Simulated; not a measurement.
# H₄NPSi: one molecule under many settings

How do the results and run time of H₄NPSi respond when the settings are drawn wide?

The runs use an electronic-structure code, Gaussian basis; the settings change from run to run.

### Step 1. The relaxed structure

An earlier PBE0-D4 in a triple-zeta def2 set relaxation fixed the geometry.

SMILES `N1[SiH2]P1`, 7 atoms, charge 0, spin multiplicity 1.

Atoms are counted from 1 here; the program's logs count them from 0.

Bond lengths: N1–Si2 1.710 Å, N1–P3 1.775 Å, N1–H4 1.007 Å, Si2–P3 2.191 Å, Si2–H5 1.483 Å, Si2–H6 1.479 Å, P3–H7 1.441 Å. Angles: Si2–N1–P3 77.9°, Si2–N1–H4 134.2°, P3–N1–H4 124.0°, N1–Si2–P3 52.4°, N1–Si2–H5 119.3°, N1–Si2–H6 116.6°, P3–Si2–H5 119.1°, P3–Si2–H6 123.9°, H5–Si2–H6 112.5°, N1–P3–Si2 49.7°, N1–P3–H7 101.2°, Si2–P3–H7 91.3°.

As a file:

```
N    -0.7930   -0.7131    0.0915
Si   -0.0483    0.8217    0.2154
P     0.8378   -1.1348    0.6498
H    -1.2802   -1.1989   -0.6433
H     0.3528    1.5363   -1.0200
H    -0.5795    1.7339    1.2512
H     1.5717   -1.1132   -0.5902
```

### Step 2. revPBE0/aug-cc-pVTZ

Set apart from the defaults: D3(BJ) with three-body dispersion, the search for lower states set to light.

File in.yaml:

```yaml
crystal:
  periodic: [false, false, false]
  atoms:
    - {symbol: N, position_ang: [-0.793014, -0.713144, 0.091478]}
    - {symbol: Si, position_ang: [-0.048347, 0.821659, 0.215425]}
    - {symbol: P, position_ang: [0.837843, -1.134753, 0.649835]}
    - {symbol: H, position_ang: [-1.280249, -1.198874, -0.643264]}
    - {symbol: H, position_ang: [0.352774, 1.536324, -1.019982]}
    - {symbol: H, position_ang: [-0.579495, 1.733940, 1.251205]}
    - {symbol: H, position_ang: [1.571688, -1.113153, -0.590198]}
basis:
  gaussian: {orbitals: aug-cc-pVTZ}
hamiltonian: {xc: {name: revPBE0}, dispersion: d3bjatm}
scf: {lower_state_search: light}
```

Launch:

```bash
$ dft run in.yaml --threads 2 --pin off --events-out ev --progress --plain --max-ram 4352MiB
```

Output:

```text
Functional definition: revPBE0
  name "revPBE0"
  cite "Zhang & Yang, Phys. Rev. Lett. 80, 890 (1998) doi:10.1103/PhysRevLett.80.890"
  cite "Adamo & Barone, J. Chem. Phys. 110, 6158 (1999) doi:10.1063/1.478522"
  cite "Perdew, Burke & Ernzerhof, Phys. Rev. Lett. 77, 3865 (1996) doi:10.1103/PhysRevLett.77.3865"
  parameter a = 0.25
  parameter kappa = 1.245
  parameter beta = 0.06672455060314922
  exchange = (1 - a)*pbe_x(kappa = kappa, mu = beta*pi^2/3) + a*exact_x
  correlation = pbe_c(beta = beta)
1171 factors; their error is unknown
mean field evaluation 1: about -18711.2073 eV, gradient 6.1e1 eV
mean field evaluation 2: about -18688.3007 eV, gradient 1.1e2 eV
mean field evaluation 4: about -18718.4135 eV, gradient 4.1e0 eV
mean field evaluation 8: about -18718.4697 eV, gradient 5.9e-2 eV
mean field evaluation 16: about -18718.5344 eV, gradient 2.5e-5 eV
mean field -18718.53443197 eV, -687.8934524967 hartree, gradient 2.5e-5 eV, S^2 0.000000; 0 other end points of the search recorded, 0 dependent functions left out
reference -18718.53448928 eV, -687.8934546026 hartree; 20, 20 occupied and 218, 218 virtual orbitals, 1171 factors
Total energy: -18718.87459042 eV, -687.9059530892 hartree
```

It took 4.3 s on 2 threads of Arm Neoverse V1, shared host; peak memory 0.42 GiB.

### Step 3. LC-wPBE/6-31G*

This run has atoms shaken by 0.08 Å, density fitting with cc-pVTZ-jkfit.

File in.yaml:

```yaml
crystal:
  periodic: [false, false, false]
  atoms:
    - {symbol: N, position_ang: [-0.802986, -0.777903, -0.008555]}
    - {symbol: Si, position_ang: [-0.117482, 0.820119, 0.230511]}
    - {symbol: P, position_ang: [0.828611, -1.233365, 0.624016]}
    - {symbol: H, position_ang: [-1.297295, -1.162636, -0.619330]}
    - {symbol: H, position_ang: [0.377471, 1.520930, -1.103457]}
    - {symbol: H, position_ang: [-0.700982, 1.747601, 1.112227]}
    - {symbol: H, position_ang: [1.573200, -1.176375, -0.517447]}
basis:
  gaussian: {orbitals: "6-31G*", fitting: {mean_field: cc-pVTZ-jkfit}}
hamiltonian: {xc: {name: LC-wPBE}}
```

The command is unchanged.

Output, shortened:

```text
Functional definition: LC-wPBE
  name "LC-wPBE"
  cite "Vydrov & Scuseria, J. Chem. Phys. 125, 234109 (2006) doi:10.1063/1.2409292"
  cite "Heyd & Scuseria, J. Chem. Phys. 120, 7274 (2004) doi:10.1063/1.1668634"
  cite "Ernzerhof & Perdew, J. Chem. Phys. 109, 3313 (1998) doi:10.1063/1.476928"
  cite "Perdew, Burke & Ernzerhof, Phys. Rev. Lett. 77, 3865 (1996) doi:10.1103/PhysRevLett.77.3865"
  parent pbe
[...]
441 factors; integrals over basis functions are off by at most 1.6e-1 eV
441 factors; integrals over basis functions are off by at most 2.1e-6 eV
[...]
mean field -18712.33532219 eV, -687.6656394140 hartree, gradient 2.6e-5 eV, S^2 0.000000; 0 other end points of the search recorded, 0 dependent functions left out
reference -18712.33532219 eV, -687.6656394141 hartree; 20, 20 occupied and 41, 41 virtual orbitals, 441 factors
Total energy: -18712.33532219 eV, -687.6656394141 hartree
```

Wall time 0.75 s (2 threads of Arm Neoverse V1, shared host).

### Step 4. r2SCANh/def2-TZVP

This run has high accuracy.

File in.yaml:

```yaml
crystal:
  periodic: [false, false, false]
  atoms:
    - {symbol: N, position_ang: [-0.793014, -0.713144, 0.091478]}
    - {symbol: Si, position_ang: [-0.048347, 0.821659, 0.215425]}
    - {symbol: P, position_ang: [0.837843, -1.134753, 0.649835]}
    - {symbol: H, position_ang: [-1.280249, -1.198874, -0.643264]}
    - {symbol: H, position_ang: [0.352774, 1.536324, -1.019982]}
    - {symbol: H, position_ang: [-0.579495, 1.733940, 1.251205]}
    - {symbol: H, position_ang: [1.571688, -1.113153, -0.590198]}
basis:
  gaussian: {orbitals: def2-TZVP}
hamiltonian: {xc: {name: r2SCANh}}
accuracy: high
output: {forces: true}
```

Launched as before.

Output, shortened:

```text
Functional definition: r2SCANh
  name "r2SCANh"
  cite "Bursch, Neugebauer, Ehlert & Grimme, J. Chem. Phys. 156, 134105 (2022) doi:10.1063/5.0086040"
  cite "Furness, Kaplan, Ning, Perdew & Sun, J. Phys. Chem. Lett. 11, 8208 (2020) doi:10.1021/acs.jpclett.0c02405"
  cite "Furness, Kaplan, Ning, Perdew & Sun, J. Phys. Chem. Lett. 11, 9248 (2020) doi:10.1021/acs.jpclett.0c03077"
  parent r2scan
[...]
2336 factors; integrals over basis functions are off by at most 3.9e-9 eV
[...]
mean field -18719.72449673 eV, -687.9371865698 hartree, gradient 4.9e-8 eV, S^2 0.000000; 0 other end points of the search recorded, 0 dependent functions left out
[...]
reference -18719.72449748 eV, -687.9371865974 hartree; 20, 20 occupied and 109, 109 virtual orbitals, 2336 factors
Total energy: -18719.72449748 eV, -687.9371865974 hartree
Atom 0 at    -0.793014    -0.713144     0.091478 Å, force    -0.074188     0.057660    -0.012801 eV/Å
Atom 1 at    -0.048347     0.821659     0.215425 Å, force    -0.018455     0.031614    -0.015195 eV/Å
Atom 2 at     0.837843    -1.134753     0.649835 Å, force     0.062353    -0.031898    -0.015477 eV/Å
Atom 3 at    -1.280249    -1.198874    -0.643264 Å, force     0.034317     0.007279     0.018961 eV/Å
Atom 4 at     0.352774     1.536324    -1.019982 Å, force    -0.017107    -0.026475     0.045097 eV/Å
Atom 5 at    -0.579495     1.733940     1.251205 Å, force     0.017044    -0.040059    -0.042578 eV/Å
Atom 6 at     1.571688    -1.113153    -0.590198 Å, force    -0.003963     0.001878     0.021994 eV/Å
Dipole moment:    -0.086872     0.148896    -0.304945 e Å
```

Run time: 15 s. Hardware: 2 threads of Arm Neoverse V1, shared host; peak memory 0.53 GiB.

Largest force 0.095 eV/Å, dipole 1.68 D.

### Step 5. SPW92/def2-TZVP

in.yaml: that of step 4 with these lines changed.

```diff
@@ -12,4 +12,2 @@
   gaussian: {orbitals: def2-TZVP}
-hamiltonian: {xc: {name: r2SCANh}}
-accuracy: high
-output: {forces: true}
+hamiltonian: {xc: {name: SPW92}}
```

Same command.

Output:

```text
Functional definition: SPW92
  name "SPW92"
  cite "Dirac, Proc. Camb. Phil. Soc. 26, 376 (1930) doi:10.1017/S0305004100016108"
  cite "Slater, Phys. Rev. 81, 385 (1951) doi:10.1103/PhysRev.81.385"
  cite "Perdew & Wang, Phys. Rev. B 45, 13244 (1992) doi:10.1103/PhysRevB.45.13244"
  exchange = slater_x
  correlation = pw_c
853 factors; their error is unknown
mean field evaluation 1: about -18632.8755 eV, gradient 7.3e1 eV
mean field evaluation 2: about -18546.0887 eV, gradient 1.6e2 eV
mean field evaluation 4: about -18643.0988 eV, gradient 1.3e1 eV
mean field evaluation 8: about -18643.6621 eV, gradient 1.9e-1 eV
mean field evaluation 16: about -18643.6524 eV, gradient 7.3e-5 eV
mean field -18643.65236034 eV, -685.1415871211 hartree, gradient 7.8e-5 eV, S^2 0.000000; 0 other end points of the search recorded, 0 dependent functions left out
reference -18643.65239584 eV, -685.1415884256 hartree; 20, 20 occupied and 109, 109 virtual orbitals, 853 factors
Total energy: -18643.65239584 eV, -685.1415884256 hartree
```

Run time: 0.7 s. Hardware: 2 threads of Arm Neoverse V1, shared host.

### Step 6. wPBEh/pcseg-2

Set apart from the defaults: a point charge of 1.00 e beside it, the search for lower states set to light.

in.yaml: that of step 5 with these lines changed.

```diff
@@ -11,3 +11,5 @@
 basis:
-  gaussian: {orbitals: def2-TZVP}
-hamiltonian: {xc: {name: SPW92}}
+  gaussian: {orbitals: pcseg-2, point_charges: [{charge: 1.00, position_ang: [6.406, -0.057, -0.553]}]}
+hamiltonian: {xc: {name: wPBEh}}
+scf: {lower_state_search: light}
+output: {forces: true}
```

Same command.

Output, shortened:

```text
Functional definition: wPBEh
  name "wPBEh"
  cite "Heyd, Scuseria & Ernzerhof, J. Chem. Phys. 118, 8207 (2003) doi:10.1063/1.1564060"
  cite "Krukau, Vydrov, Izmaylov & Scuseria, J. Chem. Phys. 125, 224106 (2006) doi:10.1063/1.2404663"
  cite "Heyd & Scuseria, J. Chem. Phys. 120, 7274 (2004) doi:10.1063/1.1668634"
  cite "Ernzerhof & Perdew, J. Chem. Phys. 109, 3313 (1998) doi:10.1063/1.476928"
  cite "Perdew, Burke & Ernzerhof, Phys. Rev. Lett. 77, 3865 (1996) doi:10.1103/PhysRevLett.77.3865"
  parent pbe
[...]
946 factors; their error is unknown
66 factors; integrals over basis functions are off by at most 6.6e-7 eV
[...]
mean field -18714.92669496 eV, -687.7608706069 hartree, gradient 6.0e-5 eV, S^2 0.000000; 0 other end points of the search recorded, 0 dependent functions left out
[...]
reference -18714.92674262 eV, -687.7608723582 hartree; 20, 20 occupied and 134, 134 virtual orbitals, 946 factors
Total energy: -18714.92674262 eV, -687.7608723582 hartree
Atom 0 at    -0.793014    -0.713144     0.091478 Å, force     0.344159     0.050576    -0.022378 eV/Å
Atom 1 at    -0.048347     0.821659     0.215425 Å, force    -0.297855     0.131662     0.044223 eV/Å
Atom 2 at     0.837843    -1.134753     0.649835 Å, force    -0.182877    -0.079295     0.079529 eV/Å
Atom 3 at    -1.280249    -1.198874    -0.643264 Å, force    -0.028522    -0.018969     0.062153 eV/Å
Atom 4 at     0.352774     1.536324    -1.019982 Å, force     0.042501    -0.023496    -0.006128 eV/Å
Atom 5 at    -0.579495     1.733940     1.251205 Å, force     0.058669    -0.036819    -0.027517 eV/Å
Atom 6 at     1.571688    -1.113153    -0.590198 Å, force     0.084052    -0.011022    -0.139416 eV/Å
Dipole moment:    -0.245248     0.196160    -0.273177 e Å
```

Run time: 3 s. Hardware: 2 threads of Arm Neoverse V1, shared host; peak memory 0.29 GiB.

Largest force 0.349 eV/Å, dipole 2.00 D.

### Step 7. CAM-B3LYP/cc-pVDZ

Set apart from the defaults: charge +1, multiplicity 2, a point charge of -1.00 e beside it, D3(BJ) dispersion.

in.yaml: that of step 6 with these lines changed.

```diff
@@ -11,5 +11,5 @@
 basis:
-  gaussian: {orbitals: pcseg-2, point_charges: [{charge: 1.00, position_ang: [6.406, -0.057, -0.553]}]}
-hamiltonian: {xc: {name: wPBEh}}
-scf: {lower_state_search: light}
-output: {forces: true}
+  gaussian: {orbitals: cc-pVDZ, point_charges: [{charge: -1.00, position_ang: [6.290, 0.711, 0.138]}]}
+total_charge: 1
+magnetization: {spin_polarized: true, initial_magnetization: 1}
+hamiltonian: {xc: {name: CAM-B3LYP}, dispersion: d3bj}
```

Launched as before.

Output, shortened:

```text
Functional definition: CAM-B3LYP
  name "CAM-B3LYP"
  cite "Yanai, Tew & Handy, Chem. Phys. Lett. 393, 51 (2004) doi:10.1016/j.cplett.2004.06.011"
  cite "Iikura, Tsuneda, Yanai & Hirao, J. Chem. Phys. 115, 3540 (2001) doi:10.1063/1.1383587"
  cite "Becke, Phys. Rev. A 38, 3098 (1988) doi:10.1103/PhysRevA.38.3098"
  cite "Lee, Yang & Parr, Phys. Rev. B 37, 785 (1988) doi:10.1103/PhysRevB.37.785"
  cite "Vosko, Wilk & Nusair, Can. J. Phys. 58, 1200 (1980) doi:10.1139/p80-159"
[...]
  # Exact exchange under (alpha + beta erf(omega r))/r, Becke's under what is left of 1/r.
[...]
685 factors; integrals over basis functions are off by at most 1.1e-3 eV
242 factors; integrals over basis functions are off by at most 1.2e-5 eV
[...]
mean field -18713.66393422 eV, -687.7144650058 hartree, gradient 7.9e-5 eV, S^2 0.759176; 2 other end points of the search recorded, 0 dependent functions left out
reference -18713.66404002 eV, -687.7144688938 hartree; 20, 19 occupied and 50, 51 virtual orbitals, 685 factors
Total energy: -18713.79196620 eV, -687.7191700941 hartree
```

Run time: 2.6 s. Hardware: 2 threads of Arm Neoverse V1, shared host.

⟨S²⟩ 0.759.

### Step 8. BHLYP/def2-TZVPP

Options: multiplicity 3, finite nuclei.

in.yaml: that of step 7 with these lines changed.

```diff
@@ -11,5 +11,4 @@
 basis:
-  gaussian: {orbitals: cc-pVDZ, point_charges: [{charge: -1.00, position_ang: [6.290, 0.711, 0.138]}]}
-total_charge: 1
-magnetization: {spin_polarized: true, initial_magnetization: 1}
-hamiltonian: {xc: {name: CAM-B3LYP}, dispersion: d3bj}
+  gaussian: {orbitals: def2-TZVPP, nuclear_model: gaussian}
+magnetization: {spin_polarized: true, initial_magnetization: 2}
+hamiltonian: {xc: {name: BHLYP}}
```

Same command.

Output:

```text
Functional definition: BHLYP
  name "BHLYP"
  cite "Becke, J. Chem. Phys. 98, 1372 (1993) doi:10.1063/1.464304"
  cite "Becke, Phys. Rev. A 38, 3098 (1988) doi:10.1103/PhysRevA.38.3098"
  cite "Lee, Yang & Parr, Phys. Rev. B 37, 785 (1988) doi:10.1103/PhysRevB.37.785"
  parameter a = 0.5
  exchange = (1 - a)*b88_x + a*exact_x
  correlation = lyp_c
1027 factors; their error is unknown
mean field evaluation 1: about -18710.9944 eV, gradient 3.8e1 eV
mean field evaluation 2: about -18701.4689 eV, gradient 5.7e1 eV
mean field evaluation 4: about -18716.8181 eV, gradient 2.3e0 eV
mean field evaluation 8: about -18717.0047 eV, gradient 4.5e-1 eV
mean field evaluation 16: about -18717.1425 eV, gradient 6.2e-2 eV
mean field evaluation 32: about -18717.1427 eV, gradient 5.9e-5 eV
mean field -18717.14268060 eV, -687.8423065771 hartree, gradient 1.0e-5 eV, S^2 2.012862; 4 other end points of the search recorded, 0 dependent functions left out
reference -18717.14284364 eV, -687.8423125688 hartree; 21, 19 occupied and 150, 152 virtual orbitals, 1027 factors
Total energy: -18717.14284364 eV, -687.8423125688 hartree
```

Wall time 10 s (2 threads of Arm Neoverse V1, shared host); peak memory 0.44 GiB.

⟨S²⟩ 2.013.

### Step 9. PBE0-DH/6-31++G**

This run has charge +1, multiplicity 2, finite nuclei, relativity set to none, high accuracy.

in.yaml: that of step 8 with these lines changed.

```diff
@@ -11,4 +11,7 @@
 basis:
-  gaussian: {orbitals: def2-TZVPP, nuclear_model: gaussian}
-magnetization: {spin_polarized: true, initial_magnetization: 2}
-hamiltonian: {xc: {name: BHLYP}}
+  gaussian: {orbitals: "6-31++G**", nuclear_model: gaussian}
+total_charge: 1
+magnetization: {spin_polarized: true, initial_magnetization: 1}
+hamiltonian: {xc: {name: PBE0-DH}, pseudopotentials: {relativity: none}}
+accuracy: high
+output: {forces: true}
```

The command is unchanged.

Output, shortened:

```text
Functional definition: PBE0-DH
  name "PBE0-DH"
  cite "Brémond & Adamo, J. Chem. Phys. 135, 024106 (2011) doi:10.1063/1.3604569"
  cite "Perdew, Burke & Ernzerhof, Phys. Rev. Lett. 77, 3865 (1996) doi:10.1103/PhysRevLett.77.3865"
[...]
1838 factors; integrals over basis functions are off by at most 4.1e-9 eV
[...]
mean field -18699.50935116 eV, -687.1942936724 hartree, gradient 4.5e-8 eV, S^2 0.764951; 3 other end points of the search recorded, 0 dependent functions left out
11 core orbitals not correlated: weight in the atoms' cores, before any rotation towards them, 1.000 or more for the frozen orbitals, at most 0.000 for the correlated occupied ones
reference -18699.50935562 eV, -687.1942938364 hartree; 9, 8 occupied and 69, 70 virtual orbitals, 1838 factors
second order -12.58232731 eV of doubles, -0.00000000 eV of singles
[...]
Total energy: -18701.08214654 eV, -687.2520928364 hartree
Atom 0 at    -0.793014    -0.713144     0.091478 Å, force     1.308908    -1.743855     0.059953 eV/Å
Atom 1 at    -0.048347     0.821659     0.215425 Å, force    -0.352910     2.976319     0.679775 eV/Å
Atom 2 at     0.837843    -1.134753     0.649835 Å, force    -0.670312     0.922068    -0.760213 eV/Å
Atom 3 at    -1.280249    -1.198874    -0.643264 Å, force    -0.197155    -0.173441    -0.408376 eV/Å
Atom 4 at     0.352774     1.536324    -1.019982 Å, force    -0.044489    -0.376481     0.088458 eV/Å
Atom 5 at    -0.579495     1.733940     1.251205 Å, force     0.247278    -0.408821     0.051152 eV/Å
Atom 6 at     1.571688    -1.113153    -0.590198 Å, force    -0.291320    -1.195790     0.289251 eV/Å
Dipole moment:     0.074268    -0.052914    -0.316343 e Å
```

It took 28 s on 2 threads of Arm Neoverse V1, shared host; peak memory 0.49 GiB.

Largest force 3.073 eV/Å, ⟨S²⟩ 0.765.

### Step 10. SPW92/def2-mTZVP

Set apart from the defaults: the search for lower states set to light.

in.yaml: that of step 9 with these lines changed.

```diff
@@ -11,7 +11,4 @@
 basis:
-  gaussian: {orbitals: "6-31++G**", nuclear_model: gaussian}
-total_charge: 1
-magnetization: {spin_polarized: true, initial_magnetization: 1}
-hamiltonian: {xc: {name: PBE0-DH}, pseudopotentials: {relativity: none}}
-accuracy: high
-output: {forces: true}
+  gaussian: {orbitals: def2-mTZVP}
+hamiltonian: {xc: {name: SPW92}}
+scf: {lower_state_search: light}
```

The command is unchanged.

Output:

```text
Functional definition: SPW92
  name "SPW92"
  cite "Dirac, Proc. Camb. Phil. Soc. 26, 376 (1930) doi:10.1017/S0305004100016108"
  cite "Slater, Phys. Rev. 81, 385 (1951) doi:10.1103/PhysRev.81.385"
  cite "Perdew & Wang, Phys. Rev. B 45, 13244 (1992) doi:10.1103/PhysRevB.45.13244"
  exchange = slater_x
  correlation = pw_c
749 factors; their error is unknown
mean field evaluation 1: about -18632.2489 eV, gradient 7.3e1 eV
mean field evaluation 2: about -18548.1552 eV, gradient 1.5e2 eV
mean field evaluation 4: about -18642.4466 eV, gradient 1.1e1 eV
mean field evaluation 8: about -18642.8232 eV, gradient 1.5e-1 eV
mean field evaluation 16: about -18642.8122 eV, gradient 2.0e-4 eV
mean field -18642.81219407 eV, -685.1107115801 hartree, gradient 2.3e-5 eV, S^2 0.000000; 0 other end points of the search recorded, 0 dependent functions left out
reference -18642.81222925 eV, -685.1107128729 hartree; 20, 20 occupied and 55, 55 virtual orbitals, 749 factors
Total energy: -18642.81222925 eV, -685.1107128729 hartree
```

It took 0.5 s on 2 threads of Arm Neoverse V1, shared host.

### Step 11. The runs in one table

```csv
level,charge,multiplicity,geometry,functions,energy (eV),time
revPBE0/aug-cc-pVTZ,0,1,relaxed,238,-18718.875,4.3 s
LC-wPBE/6-31G*,0,1,shaken,61,-18712.335,0.75 s
r2SCANh/def2-TZVP,0,1,relaxed,129,-18719.724,15 s
SPW92/def2-TZVP,0,1,relaxed,129,-18643.652,0.7 s
wPBEh/pcseg-2,0,1,"relaxed, point charge",154,-18714.927,3 s
CAM-B3LYP/cc-pVDZ,1,2,"relaxed, point charge",70,-18713.792,2.6 s
BHLYP/def2-TZVPP,0,3,relaxed,171,-18717.143,10 s
PBE0-DH/6-31++G**,1,2,relaxed,89,-18701.082,28 s
SPW92/def2-mTZVP,0,1,relaxed,75,-18642.812,0.5 s
```

### Step 12. What came out

| quantity | value |
| --- | --- |
| runs | 9 |
| quickest | SPW92/def2-mTZVP, 0.5 s |
| slowest | PBE0-DH/6-31++G**, 28 s |
| spread of total energies, same state and geometry | 76.9 eV |

In words: Run time spans a factor of 56, from SPW92/def2-mTZVP to PBE0-DH/6-31++G**. The jobs differ in tasks and options as well as level. Total energies at one charge and spin differ by 77 eV between levels, so only differences within one level mean anything. At the PBE0-D4/def2-TZVP geometry and in the same state, runs without warnings or point charges leave forces up to 0.09 eV/Å (r2SCANh/def2-TZVP).
